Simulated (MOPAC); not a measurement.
Input for MOPAC: PM3 on FHO (SMILES OF), a point of a bond scan (R = 1.429 Å).

```
PM3 1SCF PRECISE CHARGE=0 THREADS=1
FHO

O     -0.59212445 1     0.38933346 1     0.00000000 1
F      0.65807136 1    -0.30371634 1     0.00000000 1
H     -1.18564668 1    -0.38122069 1     0.00000000 1
```

Output:

```
*******************************************************************************
 **                                                                           **
 **                              MOPAC v23.2.5                                **
 **                                                                           **
 *******************************************************************************
 ** MOPAC's Digital Object Identifier: https://doi.org/10.5281/zenodo.6511958 **
 **                                                                           **
 ** Please cite the open-source release paper for use of this MOPAC version:  **
 ** J. E. Moussa and J. J. P. Stewart (2026)                                  **
 ** MOPAC: An open-source semiempirical molecular orbital program             **
 ** J. Open Source Softw., 11(119), 8025, https://doi.org/10.21105/joss.08025 **
 *******************************************************************************

                              PM3 CALCULATION RESULTS

 *******************************************************************************
 *  PM3        - The PM3 Hamiltonian to be used
 *
 *
 *
 *                 CHARGE ON SYSTEM = 0
 *
 *
 *
 *  PRECISE    - TIGHTER CRITERIA TO BE USED
 *  1SCF       - DO 1 SCF AND THEN STOP
 *  THREADS=1  - MULTI-THREADING NOT USED
 *  T=         - A TIME OF 172800.0 SECONDS REQUESTED
 *  DUMP=N     - RESTART FILE WRITTEN EVERY 7200.0 SECONDS REQUESTED
 *******************************************************************************
PM3 1SCF PRECISE CHARGE=0 THREADS=1
 FHO

   ATOM   CHEMICAL          X               Y               Z
  NUMBER   SYMBOL      (ANGSTROMS)     (ANGSTROMS)     (ANGSTROMS)

     1       O         -0.59212445  *   0.38933346  *   0.00000000  *
     2       F          0.65807136  *  -0.30371634  *   0.00000000  *
     3       H         -1.18564668  *  -0.38122069  *   0.00000000  *



          CARTESIAN COORDINATES

    NO.       ATOM           X           Y           Z

     1         O         -0.5921      0.3893      0.0000
     2         F          0.6581     -0.3037      0.0000
     3         H         -1.1856     -0.3812      0.0000

  H: (PM3): J. J. P. STEWART, J. COMP. CHEM. 10, 209 (1989).
  O: (PM3): J. J. P. STEWART, J. COMP. CHEM. 10, 209 (1989).
  F: (PM3): J. J. P. STEWART, J. COMP. CHEM. 10, 209 (1989).

           Empirical Formula: H O F  =     3 atoms



      MOLECULAR POINT GROUP   :   Cs


      RHF CALCULATION, NO. OF DOUBLY OCCUPIED LEVELS = 7


 -------------------------------------------------------------------------------
 PM3 1SCF PRECISE CHARGE=0 THREADS=1
 FHO



     1SCF WAS SPECIFIED, SO BFGS WAS NOT USED
     SCF FIELD WAS ACHIEVED


                              PM3 CALCULATION
                                                       MOPAC v23.2.5 Linux




          FINAL HEAT OF FORMATION =        -28.25071 KCAL/MOL =    -118.20099 KJ/MOL


          COSMO AREA              =         54.81 SQUARE ANGSTROMS
          COSMO VOLUME            =         36.07 CUBIC ANGSTROMS

          IONIZATION POTENTIAL    =         13.078464 EV
          HOMO LUMO ENERGIES (EV) =        -13.078  0.596
          NO. OF FILLED LEVELS    =          7
          MOLECULAR WEIGHT        =         36.0057         POINT GROUP:  Cs

          MOLECULAR DIMENSIONS (Angstroms)

            Atom       Atom       Distance
            H     3    F     2     1.84535
            F     2    O     1     0.74495
            O     1    F     2     0.00000


          SCF CALCULATIONS        =          1





   ATOM   CHEMICAL          X               Y               Z
  NUMBER   SYMBOL      (ANGSTROMS)     (ANGSTROMS)     (ANGSTROMS)

     1       O         -0.59212445  *   0.38933346  *   0.00000000  *
     2       F          0.65807136  *  -0.30371634  *   0.00000000  *
     3       H         -1.18564668  *  -0.38122069  *   0.00000000  *

                             CARTESIAN COORDINATES

   1    O       -0.592124450     0.389333460     0.000000000
   2    F        0.658071360    -0.303716340     0.000000000
   3    H       -1.185646680    -0.381220690     0.000000000


           Empirical Formula: H O F  =     3 atoms



      MOLECULAR POINT GROUP   :   Cs


                  EIGENVALUES
 -35.26694 -21.70602 -18.99985 -17.68993 -17.15388 -14.87855 -13.07846   0.59578
   3.45903


              NET ATOMIC CHARGES AND DIPOLE CONTRIBUTIONS

  ATOM NO.   TYPE          CHARGE      No. of ELECS.   s-Pop       p-Pop
    1          O          -0.119647        6.1196     1.86977     4.24987
    2          F          -0.080669        7.0807     1.93217     5.14850
    3          H           0.200316        0.7997     0.79968
 DIPOLE           X         Y         Z       TOTAL
 POINT-CHG.    -1.055    -0.473     0.000     1.157
 HYBRID        -0.398    -0.466    -0.000     0.613
 SUM           -1.454    -0.939    -0.000     1.731


          ATOMIC ORBITAL ELECTRON POPULATIONS

     Atom    s        px        py        pz
    1  O   1.86977   1.06204   1.18783   2.00000
    2  F   1.93217   1.33719   1.81131   2.00000
    3  H   0.79968

 **********************
 *                    *
 * JOB ENDED NORMALLY *
 *                    *
 **********************




 == MOPAC DONE ==
```

The run finished.

Cost: about 0.05 core-seconds (a rough figure).
